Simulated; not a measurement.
# B2 (singlet): one geometry, many settings at distance B1–B2 = 2.684 Å

What do other methods and options give for B2 (singlet) at this geometry, and how long do they take?

Method: the settings change from run to run; program: unnamed code, Gaussian basis.

29 further runs of the same task are left out: 6 for a known fault of the program, 19 that didn't finish, 4 set aside as unsound or not needed.

### Step 1. The system

The geometry derives from a PBE0/def2-TZVP stationary point (not a proven minimum). One bond is set to the value named and the two fragments are kept rigid.

2 atoms, charge 0, spin multiplicity 1.

Atoms are counted from 1 here; the program's logs count them from 0.

No contacts short enough for the rule that draws bonds.

### Step 2. MP2 on RHF/pcseg-2

in.yaml reads:

```yaml
crystal:
  periodic: [false, false, false]
  atoms:
    - {symbol: B, position_ang: [0.000000, 0.000000, 0.000000]}
    - {symbol: B, position_ang: [0.000000, 0.000000, 2.684000]}
basis:
  gaussian: {orbitals: pcseg-2}
magnetization: {spin_polarized: false}
hamiltonian: {pseudopotentials: {relativity: none}}
correlation: {method: mp2, electrons: outside_noble_gas}
accuracy: high
```

Command:

```bash
> dft run in.yaml --threads 1 --pin off --events-out ev --progress --plain --max-ram 2393MiB
```

What it wrote:

```text
Functional definition: HF
  name "HF"
  cite "Fock, Z. Phys. 61, 126 (1930) doi:10.1007/BF01340294"
  parent pbe
  exchange = exact_x
  correlation = 0
803 factors; integrals over basis functions are off by at most 3.1e-9 eV
mean field evaluation 1: about -1333.9263 eV, gradient 5.3e0 eV
mean field evaluation 2: about -1333.9249 eV, gradient 5.3e0 eV
mean field evaluation 4: about -1334.2602 eV, gradient 4.1e-1 eV
mean field evaluation 8: about -1334.2584 eV, gradient 2.1e-3 eV
mean field evaluation 16: about -1334.1212 eV, gradient 1.9e0 eV
mean field -1334.25840847 eV, -49.0330921183 hartree, gradient 3.3e-8 eV, S^2 0.000000; 2 other end points of the search recorded, 0 dependent functions left out; unrestricted orbitals would lower it
2 core orbitals not correlated: weight in the atoms' cores, before any rotation towards them, 1.000 or more for the frozen orbitals, at most 0.000 for the correlated occupied ones
reference -1334.25840847 eV, -49.0330921183 hartree; 3, 3 occupied and 55, 55 virtual orbitals, 803 factors
second order -3.30806875 eV of doubles, -0.00000000 eV of singles
Total energy: -1337.56647722 eV, -49.1546614026 hartree
```

Run time: 0.42 s. Hardware: 1 thread of AMD EPYC 7B13, shared host.

### Step 3. CISD/cc-pVDZ

in.yaml reads:

```yaml
crystal:
  periodic: [false, false, false]
  atoms:
    - {symbol: B, position_ang: [0.000000, 0.000000, 0.000000]}
    - {symbol: B, position_ang: [0.000000, 0.000000, 2.684000]}
basis:
  gaussian: {orbitals: cc-pVDZ}
correlation: {active_space: {ras: {orbitals: [3, 0, 23], electrons: 6, max_holes: 2, max_particles: 2}, fixed_orbitals: true}}
accuracy: high
scf: {lower_state_search: full}
output: {forces: true}
```

Launched as before.

What it wrote:

```text
Functional definition: HF
  name "HF"
  cite "Fock, Z. Phys. 61, 126 (1930) doi:10.1007/BF01340294"
  parent pbe
  exchange = exact_x
  correlation = 0
535 factors; integrals over basis functions are off by at most 3.3e-9 eV
mean field evaluation 1: about -1334.0360 eV, gradient 5.0e0 eV
mean field evaluation 2: about -1334.0359 eV, gradient 5.0e0 eV
mean field evaluation 4: about -1334.2934 eV, gradient 2.6e-1 eV
mean field evaluation 8: about -1334.2939 eV, gradient 5.8e-4 eV
mean field -1334.29393001 eV, -49.0343975108 hartree, gradient 6.3e-9 eV, S^2 0.000000; 0 other end points of the search recorded, 0 dependent functions left out
reference -1334.29393001 eV, -49.0343975108 hartree; 5, 5 occupied and 23, 23 virtual orbitals, 535 factors
state -1338.33468558 eV, -49.1828925391 hartree
the calculation of the forces begins
Total energy: -1338.33468558 eV, -49.1828925391 hartree
Atom 0 at     0.000000     0.000000     0.000000 Å, force     0.000000    -0.000000     1.337698 eV/Å
Atom 1 at     0.000000     0.000000     2.684000 Å, force    -0.000000     0.000000    -1.337698 eV/Å
Dipole moment:    -0.000000    -0.000000    -0.000000 e Å
```

It took 0.48 s on 1 thread of AMD EPYC 7B13, shared host.

From the report: 946 determinants.

### Step 4. CCSD(T) on UHF/STO-3G

in.yaml reads:

```yaml
crystal:
  periodic: [false, false, false]
  atoms:
    - {symbol: B, position_ang: [0.000000, 0.000000, 0.000000]}
    - {symbol: B, position_ang: [0.000000, 0.000000, 2.684000]}
basis:
  gaussian: {orbitals: STO-3G}
magnetization: {spin_polarized: true, initial_magnetization: 0}
hamiltonian: {pseudopotentials: {relativity: scalar}}
correlation: {method: ccsd_t, electrons: all, diis_vectors: 4}
output: {forces: true}
```

The command is unchanged.

What it wrote:

```text
Functional definition: HF
  name "HF"
  cite "Fock, Z. Phys. 61, 126 (1930) doi:10.1007/BF01340294"
  parent pbe
  exchange = exact_x
  correlation = 0
123 factors; integrals over basis functions are off by at most 5.2e-5 eV
mean field evaluation 1: about -1312.8805 eV, gradient 2.8e0 eV
mean field evaluation 2: about -1312.8883 eV, gradient 2.8e0 eV
mean field evaluation 4: about -1313.0446 eV, gradient 1.5e-2 eV
mean field evaluation 8: about -1313.4748 eV, gradient 2.6e0 eV
mean field evaluation 16: about -1314.4977 eV, gradient 8.0e-2 eV
mean field evaluation 32: about -1314.7260 eV, gradient 1.9e-3 eV
mean field evaluation 64: about -1314.7016 eV, gradient 2.0e-1 eV
mean field evaluation 96: about -1314.7128 eV, gradient 2.2e-6 eV
mean field evaluation 128: about -1314.7255 eV, gradient 1.4e-1 eV
mean field evaluation 160: about -1313.2324 eV, gradient 2.9e0 eV
mean field evaluation 192: about -1314.3395 eV, gradient 4.5e0 eV
mean field evaluation 224: about -1314.6303 eV, gradient 2.0e-1 eV
mean field evaluation 256: about -1314.5188 eV, gradient 2.4e0 eV
mean field evaluation 288: about -1314.6507 eV, gradient 1.5e-1 eV
mean field evaluation 320: about -1314.6565 eV, gradient 6.8e-2 eV
mean field evaluation 352: about -1314.7260 eV, gradient 3.9e-4 eV
mean field evaluation 384: about -1314.7259 eV, gradient 1.8e-2 eV
mean field evaluation 416: about -1314.7259 eV, gradient 1.1e-2 eV
mean field evaluation 448: about -1314.6262 eV, gradient 3.5e-4 eV
mean field evaluation 480: about -1314.4877 eV, gradient 3.0e0 eV
mean field evaluation 512: about -1311.0146 eV, gradient 6.9e-3 eV
mean field evaluation 544: about -1311.7271 eV, gradient 2.3e-4 eV
mean field evaluation 576: about -1309.1642 eV, gradient 1.0e1 eV
mean field evaluation 608: about -1314.6894 eV, gradient 5.9e-1 eV
mean field evaluation 640: about -1314.6604 eV, gradient 4.3e-2 eV
mean field evaluation 672: about -1310.4619 eV, gradient 7.2e0 eV
mean field evaluation 704: about -1314.6392 eV, gradient 3.6e-1 eV
mean field evaluation 736: about -1311.7271 eV, gradient 1.1e-2 eV
mean field evaluation 768: about -1312.7607 eV, gradient 2.0e-2 eV
mean field evaluation 800: about -1311.5322 eV, gradient 1.9e0 eV
mean field evaluation 832: about -1309.9740 eV, gradient 8.5e-3 eV
mean field evaluation 864: about -1310.1483 eV, gradient 3.5e-1 eV
mean field evaluation 896: about -1314.7260 eV, gradient 1.2e-3 eV
mean field evaluation 928: about -1314.6539 eV, gradient 1.4e-1 eV
mean field evaluation 960: about -1314.7138 eV, gradient 6.2e-1 eV
mean field evaluation 992: about -1305.3799 eV, gradient 6.8e0 eV
mean field evaluation 1024: about -1314.6148 eV, gradient 3.4e-2 eV
mean field -1314.72595658 eV, -48.3152877511 hartree, gradient 1.7e-6 eV, S^2 1.080251; 25 other end points of the search recorded, 0 dependent functions left out
determinant -1314.72595658 eV, -48.3152877511 hartree, with singles and doubles -1316.88273249 eV, -48.3945478040 hartree
determinant -1314.71278827 eV, -48.3148038247 hartree, with singles and doubles -1316.96738959 eV, -48.3976588949 hartree
determinant -1314.65423220 eV, -48.3126519288 hartree, with singles and doubles -1316.80993699 eV, -48.3918726184 hartree
determinant -1314.62623090 eV, -48.3116229000 hartree, with singles and doubles -1316.78572801 eV, -48.3909829550 hartree
determinant -1314.49791808 eV, -48.3069074906 hartree, with singles and doubles -1317.27824002 eV, -48.4090824375 hartree
determinant -1313.04436839 eV, -48.2534905250 hartree, with singles and doubles -1317.38285989 eV, -48.4129271468 hartree
determinant -1312.76068182 eV, -48.2430652356 hartree, with singles and doubles -1316.59055216 eV, -48.3838103747 hartree
determinant -1311.72705658 eV, -48.2050802089 hartree, with singles and doubles -1316.25883488 eV, -48.3716199895 hartree
determinant -1314.72595658 eV, -48.3152877511 hartree, with singles and doubles -1316.92600009 eV, -48.3961378587 hartree
determinant -1314.71278827 eV, -48.3148038247 hartree, with no singles and doubles
determinant -1314.49791808 eV, -48.3069074906 hartree, with singles and doubles -1317.40619448 eV, -48.4137846771 hartree
determinant -1313.04436839 eV, -48.2534905250 hartree, with singles and doubles -1317.39523163 eV, -48.4133817998 hartree
reference -1313.04436839 eV, -48.2534905250 hartree; 5, 5 occupied and 5, 5 virtual orbitals, 123 factors
second order -2.26668333 eV of doubles, -0.00000000 eV of singles
cycle   1  -2.90156097 eV  change    -1.0e0 eV  update   1.4e-1
cycle   2  -3.50310058 eV  change   -6.0e-1 eV  update   8.4e-2
cycle   3  -3.85131889 eV  change   -3.5e-1 eV  update   5.1e-2
cycle   4  -4.35758508 eV  change   -5.1e-1 eV  update   3.1e-2
cycle   5  -4.33849367 eV  change    1.9e-2 eV  update   3.4e-3
cycle   6  -4.35289519 eV  change   -1.4e-2 eV  update   1.8e-3
cycle   7  -4.35215602 eV  change    7.4e-4 eV  update   1.2e-3
cycle   8  -4.35099579 eV  change    1.2e-3 eV  update   1.0e-3
cycle   9  -4.35089772 eV  change    9.8e-5 eV  update   7.7e-4
cycle  10  -4.35084623 eV  change    5.1e-5 eV  update   4.0e-4
cycle  11  -4.35088037 eV  change   -3.4e-5 eV  update   1.4e-4
cycle  12  -4.35082300 eV  change    5.7e-5 eV  update   6.2e-5
cycle  13  -4.35080774 eV  change    1.5e-5 eV  update   3.9e-5
cycle  14  -4.35083805 eV  change   -3.0e-5 eV  update   2.2e-5
cycle  15  -4.35086875 eV  change   -3.1e-5 eV  update   1.2e-5
cycle  16  -4.35087375 eV  change   -5.0e-6 eV  update   8.9e-6
cycle  17  -4.35086776 eV  change    6.0e-6 eV  update   7.7e-6
cycle  18  -4.35086065 eV  change    7.1e-6 eV  update   6.5e-6
cycle  19  -4.35085883 eV  change    1.8e-6 eV  update   4.6e-6
cycle  20  -4.35086563 eV  change   -6.8e-6 eV  update   2.1e-6
cycle  21  -4.35086955 eV  change   -3.9e-6 eV  update   1.3e-6
cycle  22  -4.35086883 eV  change    7.2e-7 eV  update   9.6e-7
cycle  23  -4.35086796 eV  change    8.8e-7 eV  update   5.7e-7
cycle  24  -4.35086718 eV  change    7.8e-7 eV  update   3.9e-7
perturbative correction -0.01261007 eV, -0.0004634116 hartree
WARN: these amplitudes may be one of several solutions (largest doubles amplitude 0.42, level shift 3.12 eV)
the calculation of the forces begins
Total energy: -1317.40784564 eV, -48.4138453562 hartree
Relativity: scalar
Atom 0 at     0.000000     0.000000     0.000000 Å, force     0.000000     0.000000     1.503363 eV/Å
Atom 1 at     0.000000     0.000000     2.684000 Å, force    -0.000000    -0.000000    -1.503363 eV/Å
Dipole moment:    -0.000000    -0.000000    -0.000000 e Å
```

Run time: 1.4 s. Hardware: 1 thread of AMD EPYC 7B13, shared host.

From the report: ⟨S²⟩ of the determinant 0.000 (pure singlet: 0.00); correlation -4.3635 eV; T1 0.017; largest double amplitude 0.42. The report flags that the cluster equations may have other roots.

### Step 5. CCSD on RHF/cc-pVDZ

in.yaml reads:

```yaml
crystal:
  periodic: [false, false, false]
  atoms:
    - {symbol: B, position_ang: [0.000000, 0.000000, 0.000000]}
    - {symbol: B, position_ang: [0.000000, 0.000000, 2.684000]}
basis:
  gaussian: {orbitals: cc-pVDZ}
magnetization: {spin_polarized: false}
correlation: {method: ccsd, electrons: outside_noble_gas}
accuracy: high
scf: {lower_state_search: light}
output: {forces: true}
```

Same command.

What it wrote:

```text
Functional definition: HF
  name "HF"
  cite "Fock, Z. Phys. 61, 126 (1930) doi:10.1007/BF01340294"
  parent pbe
  exchange = exact_x
  correlation = 0
535 factors; integrals over basis functions are off by at most 3.3e-9 eV
mean field evaluation 1: about -1334.0360 eV, gradient 5.0e0 eV
mean field evaluation 2: about -1334.0359 eV, gradient 5.0e0 eV
mean field evaluation 4: about -1334.2934 eV, gradient 2.6e-1 eV
mean field evaluation 8: about -1334.2939 eV, gradient 5.8e-4 eV
mean field evaluation 16: about -1334.2933 eV, gradient 2.6e-1 eV
mean field evaluation 32: about -1332.6119 eV, gradient 6.9e-4 eV
mean field -1334.29393001 eV, -49.0343975108 hartree, gradient 6.3e-9 eV, S^2 0.000000; 1 other end points of the search recorded, 0 dependent functions left out; unrestricted orbitals would lower it
determinant -1334.29393001 eV, -49.0343975108 hartree, with singles and doubles -1338.74300502 eV, -49.1978980020 hartree
determinant -1332.61187645 eV, -48.9725831828 hartree, with singles and doubles -1337.97526920 eV, -49.1696842309 hartree
2 core orbitals not correlated: weight in the atoms' cores, before any rotation towards them, 1.000 or more for the frozen orbitals, at most 0.000 for the correlated occupied ones
reference -1334.29393001 eV, -49.0343975108 hartree; 3, 3 occupied and 23, 23 virtual orbitals, 535 factors
second order -2.95992874 eV of doubles, -0.00000000 eV of singles
cycle   1  -4.44829032 eV  change    7.8e-4 eV  update   2.3e-3
cycle   2  -4.44716495 eV  change    1.1e-3 eV  update   1.9e-3
cycle   3  -4.44622188 eV  change    9.4e-4 eV  update   1.3e-3
cycle   4  -4.44740126 eV  change   -1.2e-3 eV  update   5.0e-4
cycle   5  -4.44812013 eV  change   -7.2e-4 eV  update   1.6e-4
cycle   6  -4.44827560 eV  change   -1.6e-4 eV  update   5.7e-5
cycle   7  -4.44817808 eV  change    9.8e-5 eV  update   2.5e-5
cycle   8  -4.44815981 eV  change    1.8e-5 eV  update   5.7e-6
cycle   9  -4.44815858 eV  change    1.2e-6 eV  update   2.6e-6
cycle  10  -4.44815961 eV  change   -1.0e-6 eV  update   1.2e-6
cycle  11  -4.44816008 eV  change   -4.7e-7 eV  update   5.1e-7
cycle  12  -4.44816033 eV  change   -2.5e-7 eV  update   1.7e-7
cycle  13  -4.44816032 eV  change    7.6e-9 eV  update   7.7e-8
cycle  14  -4.44816038 eV  change   -5.3e-8 eV  update   4.6e-8
cycle  15  -4.44815923 eV  change    1.1e-6 eV  update   4.0e-7
cycle  16  -4.44815871 eV  change    5.1e-7 eV  update   1.9e-7
cycle  17  -4.44815848 eV  change    2.3e-7 eV  update   8.9e-8
cycle  18  -4.44815845 eV  change    3.3e-8 eV  update   4.9e-8
cycle  19  -4.44815847 eV  change   -1.7e-8 eV  update   3.3e-8
cycle  20  -4.44815848 eV  change   -1.1e-8 eV  update   1.6e-8
cycle  21  -4.44815847 eV  change    5.8e-9 eV  update   6.3e-9
cycle  22  -4.44815847 eV  change    3.8e-9 eV  update   2.6e-9
cycle  23  -4.44815847 eV  change    1.8e-9 eV  update   1.3e-9
cycle  24  -4.44815847 eV  change   5.0e-10 eV  update  8.3e-10
cycle  25  -4.44815847 eV  change  -1.9e-10 eV  update  5.9e-10
the calculation of the forces begins
Total energy: -1338.74208847 eV, -49.1978643194 hartree
Atom 0 at     0.000000     0.000000     0.000000 Å, force     0.000000    -0.000000     1.141871 eV/Å
Atom 1 at     0.000000     0.000000     2.684000 Å, force    -0.000000     0.000000    -1.141871 eV/Å
Dipole moment:    -0.000000    -0.000000    -0.000000 e Å
```

Wall time 0.6 s (1 thread of AMD EPYC 7B13, shared host).

From the report: correlation -4.4482 eV; T1 0.026; largest double amplitude 0.24.

### Step 6. MP2 on RHF/def2-SVPD

in.yaml reads:

```yaml
crystal:
  periodic: [false, false, false]
  atoms:
    - {symbol: B, position_ang: [0.000000, 0.000000, 0.000000]}
    - {symbol: B, position_ang: [0.000000, 0.000000, 2.684000]}
basis:
  gaussian: {orbitals: def2-SVPD}
magnetization: {spin_polarized: false}
correlation: {method: mp2, electrons: outside_noble_gas}
output: {forces: true}
```

Launched as before.

What it wrote:

```text
Functional definition: HF
  name "HF"
  cite "Fock, Z. Phys. 61, 126 (1930) doi:10.1007/BF01340294"
  parent pbe
  exchange = exact_x
  correlation = 0
398 factors; integrals over basis functions are off by at most 5.6e-4 eV
mean field evaluation 1: about -1332.3990 eV, gradient 5.3e0 eV
mean field evaluation 2: about -1332.3998 eV, gradient 5.3e0 eV
mean field evaluation 4: about -1332.7393 eV, gradient 5.2e-1 eV
mean field evaluation 8: about -1332.7367 eV, gradient 1.7e-2 eV
mean field evaluation 16: about -1332.7367 eV, gradient 3.2e-6 eV
mean field -1332.73670698 eV, -48.9771706200 hartree, gradient 3.1e-6 eV, S^2 0.000000; 0 other end points of the search recorded, 0 dependent functions left out; unrestricted orbitals would lower it
2 core orbitals not correlated: weight in the atoms' cores, before any rotation towards them, 1.000 or more for the frozen orbitals, at most 0.000 for the correlated occupied ones
reference -1332.73670698 eV, -48.9771706200 hartree; 3, 3 occupied and 35, 35 virtual orbitals, 398 factors
second order -3.00094761 eV of doubles, -0.00000000 eV of singles
the calculation of the forces begins
Total energy: -1335.73765459 eV, -49.0874534105 hartree
Atom 0 at     0.000000     0.000000     0.000000 Å, force    -0.000000     0.000000     1.597311 eV/Å
Atom 1 at     0.000000     0.000000     2.684000 Å, force    -0.000000    -0.000000    -1.597311 eV/Å
Dipole moment:    -0.000000     0.000000     0.000000 e Å
```

Run time: 0.24 s. Hardware: 1 thread of AMD EPYC 7B13, shared host.

### Step 7. CASSCF(6,3)/def2-mTZVP

in.yaml reads:

```yaml
crystal:
  periodic: [false, false, false]
  atoms:
    - {symbol: B, position_ang: [0.000000, 0.000000, 0.000000]}
    - {symbol: B, position_ang: [0.000000, 0.000000, 2.684000]}
basis:
  gaussian: {orbitals: def2-mTZVP}
correlation: {active_space: {window: {electrons: 6, orbitals: 3}}}
accuracy: high
```

Launched as before.

What it wrote:

```text
Functional definition: HF
  name "HF"
  cite "Fock, Z. Phys. 61, 126 (1930) doi:10.1007/BF01340294"
  parent pbe
  exchange = exact_x
  correlation = 0
682 factors; integrals over basis functions are off by at most 3.0e-9 eV
mean field evaluation 1: about -1334.0299 eV, gradient 5.0e0 eV
mean field evaluation 2: about -1334.0289 eV, gradient 5.0e0 eV
mean field evaluation 4: about -1334.3131 eV, gradient 2.8e-1 eV
mean field evaluation 8: about -1334.3125 eV, gradient 1.1e-3 eV
mean field evaluation 16: about -1333.4739 eV, gradient 3.4e0 eV
mean field -1334.31245768 eV, -49.0350783903 hartree, gradient 9.0e-8 eV, S^2 0.000000; 2 other end points of the search recorded, 0 dependent functions left out
reference -1334.31245768 eV, -49.0350783903 hartree; 5, 5 occupied and 33, 33 virtual orbitals, 682 factors
state -1334.31245768 eV, -49.0350783903 hartree
Total energy: -1334.31245768 eV, -49.0350783903 hartree
```

Wall time 0.39 s (1 thread of AMD EPYC 7B13, shared host).

From the report: 1 determinant; active occupations 2.00, 2.00, 2.00. With so small a space the active step adds no correlation: the energy is the mean field's.

[end of part 1 of 2]
